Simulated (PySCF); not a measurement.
**triplet HS− at 3 levels**

Wanted: a comparison of 3 runs (UM06-2X/SBKJC, UPBE0/SBKJC, ROCCSD(T)/SBKJC) of triplet HS−. 

The calculation is run with PySCF 2.14.0.

13 further runs of the same task are left out: 3 that didn't finish, 10 set aside as unsound or not needed.

## Step 1: The structure to begin with

HS−: 2 atoms, total charge -1, spin state triplet. As SMILES of the parent species, `[SH-]`. Geometry: relaxed at PBE0-D4/def2-TZVPD. That shape belongs to the parent species and isn't relaxed for this state.

Bond lengths: S1–H2 1.346 Å.

## Step 2: A single-point energy at UM06-2X/SBKJC (core potential) (run 1)

Input file job.py:

```python
from pyscf import gto, dft

mol = gto.M(
    atom=[
    ('S', (0.574700, -0.187900, 0.295500)),
    ('H', (-0.574700, 0.187900, -0.295500)),
],
    spin=2,
    basis='sbkjc',
    charge=-1,
    ecp={'S': 'sbkjc'},
    verbose=4,
    max_memory=1860,
)

mf = dft.UKS(mol)
mf.xc = 'm06-2x'
mf.conv_tol = 1e-10
mf.grids.level = 5
mf.kernel()
if not mf.converged:
    mf = mf.newton().run(mf.mo_coeff, mf.mo_occ)

e_tot = mf.e_tot
print(f'total energy: {e_tot:.8f} hartree')
```

On the command line:

```
OMP_NUM_THREADS=1 python job.py
```

Output:

```text
PySCF version 2.14.0

[INPUT] num. atoms = 2
[INPUT] num. electrons = 8
[INPUT] charge = -1
[INPUT] spin (= nelec alpha-beta = 2S) = 2
[INPUT] symmetry False subgroup None
[INPUT] Mole.unit = angstrom
[INPUT] Symbol           X                Y                Z      unit          X                Y                Z       unit  Magmom
[INPUT]  1 S      0.574700000000  -0.187900000000   0.295500000000 AA    1.086025603788  -0.355079538806   0.558414069809 Bohr   0.0
[INPUT]  2 H     -0.574700000000   0.187900000000  -0.295500000000 AA   -1.086025603788   0.355079538806  -0.558414069809 Bohr   0.0

nuclear repulsion = 2.35894595498088
number of shells = 6
number of NR pGTOs = 19
number of NR cGTOs = 10
basis = sbkjc
ecp = {'S': 'sbkjc'}

[... 34 lines left out ...]
[... the frontier-level lines of each cycle are left out ...]
[... 1 line left out ...]
[... 5 lines left out ...]
[... 5 lines left out ...]
[... 5 lines left out ...]
[... 5 lines left out ...]
[... 5 lines left out ...]

cycle= 6 E= -10.4624342408117  delta_E= -1.15e-06  |g|= 0.000113  |ddm|= 0.0125


cycle= 7 E= -10.4624342862959  delta_E= -4.55e-08  |g|= 6.51e-06  |ddm|= 0.00253


cycle= 8 E= -10.4624342864263  delta_E= -1.3e-10  |g|= 1.02e-06  |ddm|= 0.000107


cycle= 9 E= -10.4624342864292  delta_E= -2.9e-12  |g|= 8.26e-08  |ddm|= 1.38e-05


Extra cycle  E= -10.4624342864292  delta_E= -4.62e-14  |g|= 5.95e-08  |ddm|= 3.83e-07
converged SCF energy = -10.4624342864292  <S^2> = 2.0016199  2S+1 = 3.0010797
total energy: -10.46243429 hartree
```

Wall time 2.1 s (1 thread of Arm Neoverse V1, shared host); peak memory 0.16 GiB.

## Step 3: A single-point energy at UPBE0/SBKJC (core potential) (run 2)

Input file calc.py:

```python
from pyscf import gto, dft

mol = gto.M(
    atom='''
S        0.574700      -0.187900       0.295500
H       -0.574700       0.187900      -0.295500
''',
    max_memory=1860,
    ecp={'S': 'sbkjc'},
    basis='sbkjc',
    charge=-1,
    verbose=4,
    spin=2,
)

mf = dft.UKS(mol, xc='pbe0')
mf.grids.level = 5
mf.conv_tol = 1e-10
mf.kernel()
if not mf.converged:
    mf = mf.newton().run(mf.mo_coeff, mf.mo_occ)

energy = mf.e_tot
print('Final energy', energy)
```

On the command line:

```
OMP_NUM_THREADS=1 python calc.py
```

Output:

```text
PySCF version 2.14.0

[INPUT] num. atoms = 2
[INPUT] num. electrons = 8
[INPUT] charge = -1
[INPUT] spin (= nelec alpha-beta = 2S) = 2
[INPUT] symmetry False subgroup None
[INPUT] Mole.unit = angstrom
[INPUT] Symbol           X                Y                Z      unit          X                Y                Z       unit  Magmom
[INPUT]  1 S      0.574700000000  -0.187900000000   0.295500000000 AA    1.086025603788  -0.355079538806   0.558414069809 Bohr   0.0
[INPUT]  2 H     -0.574700000000   0.187900000000  -0.295500000000 AA   -1.086025603788   0.355079538806  -0.558414069809 Bohr   0.0

nuclear repulsion = 2.35894595498088
number of shells = 6
number of NR pGTOs = 19
number of NR cGTOs = 10
basis = sbkjc
ecp = {'S': 'sbkjc'}

******** <class 'pyscf.dft.uks.UKS'> ********
method = UKS
initial guess = minao
damping factor = 0
level_shift factor = 0
DIIS = <class 'pyscf.scf.diis.CDIIS'>
diis_start_cycle = 1
diis_space = 8
diis_damp = 0
SCF conv_tol = 1e-10
SCF conv_tol_grad = None
SCF max_cycles = 50
direct_scf = True
direct_scf_tol = 1e-13
number electrons alpha = 5  beta = 3
XC library pyscf.dft.libxc version 7.0.0
    S. Lehtola, C. Steigemann, M. J.T. Oliveira, and M. A.L. Marques.,  SoftwareX 7, 1–5 (2018)
XC functionals = pbe0
radial grids:
    Treutler-Ahlrichs [JCP 102, 346 (1995); DOI:10.1063/1.469408] (M4) radial grids

becke partition: Becke, JCP 88, 2547 (1988); DOI:10.1063/1.454033
pruning grids: <function nwchem_prune>
grids dens level: 5
symmetrized grids: False
atomic radii adjust function: <function treutler_atomic_radii_adjust>
small_rho_cutoff = 0
Set gradient conv threshold to 1e-05
tot grids = 66592
init E= -10.2329313543304
[... the frontier-level lines of each cycle are left out ...]



cycle= 1 E= -10.4940201282983  delta_E= -0.261  |g|= 0.134  |ddm|= 5.49


cycle= 2 E= -10.5074588348027  delta_E= -0.0134  |g|= 0.0673  |ddm|= 0.361


cycle= 3 E= -10.5115585533074  delta_E= -0.0041  |g|= 0.0067  |ddm|= 0.134


cycle= 4 E= -10.5116178481456  delta_E= -5.93e-05  |g|= 0.00183  |ddm|= 0.0763


cycle= 5 E= -10.5116234075956  delta_E= -5.56e-06  |g|= 0.000219  |ddm|= 0.0115


cycle= 6 E= -10.5116235651401  delta_E= -1.58e-07  |g|= 4.38e-05  |ddm|= 0.00482


cycle= 7 E= -10.5116235710872  delta_E= -5.95e-09  |g|= 5.32e-06  |ddm|= 0.000777


cycle= 8 E= -10.5116235711568  delta_E= -6.96e-11  |g|= 3.59e-07  |ddm|= 8.05e-05


Extra cycle  E= -10.5116235711571  delta_E= -2.56e-13  |g|= 1.14e-07  |ddm|= 2.3e-06
converged SCF energy = -10.5116235711571  <S^2> = 2.0007709  2S+1 = 3.0005139
Final energy -10.51162357115706
```

Run time: 1.4 s. Hardware: 1 thread of Arm Neoverse V1, shared host; peak memory 0.15 GiB.

## Step 4: The energy at ROCCSD(T)/SBKJC (core potential) (run 3)

Input file input.py:

```python
from pyscf import gto, cc

mol = gto.M(
    atom=[
    ('S', (0.574700, -0.187900, 0.295500)),
    ('H', (-0.574700, 0.187900, -0.295500)),
],
    charge=-1,
    spin=2,
    max_memory=1860,
    verbose=4,
    ecp={'S': 'sbkjc'},
    basis='sbkjc',
)

mf = mol.ROHF()
mf.conv_tol = 1e-10
mf.kernel()
if not mf.converged:
    mf = mf.newton().run(mf.mo_coeff, mf.mo_occ)

mycc = cc.CCSD(mf)
mycc.kernel()
e_t = mycc.ccsd_t()
e_tot = mycc.e_tot + e_t
print('E = %.10f Eh' % e_tot)
```

On the command line:

```
OMP_NUM_THREADS=1 python input.py
```

Output:

```text
PySCF version 2.14.0

[INPUT] num. atoms = 2
[INPUT] num. electrons = 8
[INPUT] charge = -1
[INPUT] spin (= nelec alpha-beta = 2S) = 2
[INPUT] symmetry False subgroup None
[INPUT] Mole.unit = angstrom
[INPUT] Symbol           X                Y                Z      unit          X                Y                Z       unit  Magmom
[INPUT]  1 S      0.574700000000  -0.187900000000   0.295500000000 AA    1.086025603788  -0.355079538806   0.558414069809 Bohr   0.0
[INPUT]  2 H     -0.574700000000   0.187900000000  -0.295500000000 AA   -1.086025603788   0.355079538806  -0.558414069809 Bohr   0.0

nuclear repulsion = 2.35894595498088
number of shells = 6
number of NR pGTOs = 19
number of NR cGTOs = 10
basis = sbkjc
ecp = {'S': 'sbkjc'}

******** <class 'pyscf.scf.rohf.ROHF'> ********
method = ROHF
initial guess = minao
damping factor = 0
level_shift factor = 0
DIIS = <class 'pyscf.scf.diis.CDIIS'>
diis_start_cycle = 1
diis_space = 8
diis_damp = 0
SCF conv_tol = 1e-10
SCF conv_tol_grad = None
SCF max_cycles = 50
direct_scf = True
direct_scf_tol = 1e-13
num. doubly occ = 3  num. singly occ = 2
Set gradient conv threshold to 1e-05
init E= -9.81934672451784
  HOMO = 0.235962623901195  LUMO = 0.430705769803045  gap/eV = 5.29923
cycle= 1 E= -10.2756733471912  delta_E= -0.456  |g|= 0.0761  |ddm|= 5.79
  HOMO = 0.354670506562026  LUMO = 0.638897497290774  gap/eV = 7.73421
cycle= 2 E= -10.2806344433927  delta_E= -0.00496  |g|= 0.0245  |ddm|= 0.458
  HOMO = 0.360299173686181  LUMO = 0.642866475783076  gap/eV = 7.68905
cycle= 3 E= -10.2815688658694  delta_E= -0.000934  |g|= 0.00682  |ddm|= 0.236
  HOMO = 0.357871961623738  LUMO = 0.639515778288485  gap/eV = 7.66392
cycle= 4 E= -10.2816898291762  delta_E= -0.000121  |g|= 0.00274  |ddm|= 0.0975
  HOMO = 0.358331858451481  LUMO = 0.639193750361487  gap/eV = 7.64264
cycle= 5 E= -10.2817070907694  delta_E= -1.73e-05  |g|= 0.000457  |ddm|= 0.0454
  HOMO = 0.358283262252519  LUMO = 0.63907012967896  gap/eV = 7.64060
cycle= 6 E= -10.2817073011599  delta_E= -2.1e-07  |g|= 4.78e-05  |ddm|= 0.00156
  HOMO = 0.358310512613726  LUMO = 0.639068804750537  gap/eV = 7.63982
cycle= 7 E= -10.2817073049928  delta_E= -3.83e-09  |g|= 1.1e-05  |ddm|= 0.000749
  HOMO = 0.358313611967234  LUMO = 0.639064011684522  gap/eV = 7.63961
cycle= 8 E= -10.2817073051138  delta_E= -1.21e-10  |g|= 9.81e-07  |ddm|= 5.6e-05
  HOMO = 0.358312554842259  LUMO = 0.639064088359473  gap/eV = 7.63964
cycle= 9 E= -10.2817073051152  delta_E= -1.41e-12  |g|= 1.88e-07  |ddm|= 1.14e-05
  HOMO = 0.358312675610773  LUMO = 0.639064073156015  gap/eV = 7.63963
Extra cycle  E= -10.2817073051152  delta_E= -3.2e-14  |g|= 5.82e-08  |ddm|= 1.01e-06
converged SCF energy = -10.2817073051152

WARN: RCCSD method does not support ROHF method. ROHF object is converted to UHF object and UCCSD method is called.

******** <class 'pyscf.cc.uccsd.UCCSD'> ********
CC2 = 0
CCSD nocc = (np.int64(5), np.int64(3)), nmo = (10, 10)
max_cycle = 50
direct = 0
conv_tol = 1e-07
conv_tol_normt = 1e-06
diis_space = 6
diis_start_cycle = 0
diis_start_energy_diff = 1e+09
Init t2, MP2 energy = -0.0279791202629793
Init E_corr(UCCSD) = -0.0285480401837406
cycle = 1  E_corr(UCCSD) = -0.0339319944093628  dE = -0.00538395423  norm(t1,t2) = 0.0335066
cycle = 2  E_corr(UCCSD) = -0.0353889769761535  dE = -0.00145698257  norm(t1,t2) = 0.0151462
cycle = 3  E_corr(UCCSD) = -0.0363538828870921  dE = -0.000964905911  norm(t1,t2) = 0.00856969
cycle = 4  E_corr(UCCSD) = -0.0363157470142549  dE = 3.81358728e-05  norm(t1,t2) = 0.00288453
cycle = 5  E_corr(UCCSD) = -0.036333098084816  dE = -1.73510706e-05  norm(t1,t2) = 0.000538329
cycle = 6  E_corr(UCCSD) = -0.0363261821748265  dE = 6.91590999e-06  norm(t1,t2) = 0.000105349
cycle = 7  E_corr(UCCSD) = -0.0363274965314971  dE = -1.31435667e-06  norm(t1,t2) = 3.20661e-05
cycle = 8  E_corr(UCCSD) = -0.0363271495413923  dE = 3.46990105e-07  norm(t1,t2) = 8.56021e-06
cycle = 9  E_corr(UCCSD) = -0.0363270305753172  dE = 1.18966075e-07  norm(t1,t2) = 3.15226e-06
cycle = 10  E_corr(UCCSD) = -0.0363270539287401  dE = -2.3353423e-08  norm(t1,t2) = 8.11273e-07
UCCSD converged
E(UCCSD) = -10.31803435904397  E_corr = -0.03632705392874014
UCCSD(T) correction = -0.000294367492542323
E = -10.3183287265 Eh
```

Run time: 0.87 s. Hardware: 1 thread of Arm Neoverse V1, shared host; peak memory 0.12 GiB.

## Step 5: All runs side by side

| run | level | integration grid | frozen core orbitals | energy (Eh) | HOMO energy (eV) | ⟨S²⟩ | wall time |
| --- | --- | --- | --- | --- | --- | --- | --- |
| 1 | UM06-2X/SBKJC (core potential) | 5 | – | -10.462434 | 6.19 | 2.002 | 2.1 s |
| 2 | UPBE0/SBKJC (core potential) | 5 | – | -10.511624 | 6.93 | 2.001 | 1.4 s |
| 3 | ROCCSD(T)/SBKJC (core potential) | – | 0 | -10.318329 | – | 2.000 | 0.87 s |

## Step 6: Outcome

| quantity | value |
| --- | --- |
| run 3: total energy | -10.31833 Eh |
| run 3: correlation energy | -36.6 mEh |
| run 3: (T) correction | -0.29 mEh |
| run 3: ⟨S²⟩ of the reference determinant | 2.000 |
| run 3: T1 diagnostic | 0.015 |

Totals of different functionals can't be ranked against each other. In runs 1, 2, 3 the HOMO lies above zero, so the outermost electron may be held by the basis alone. All runs together took 4.4 s, the longest 2.1 s.
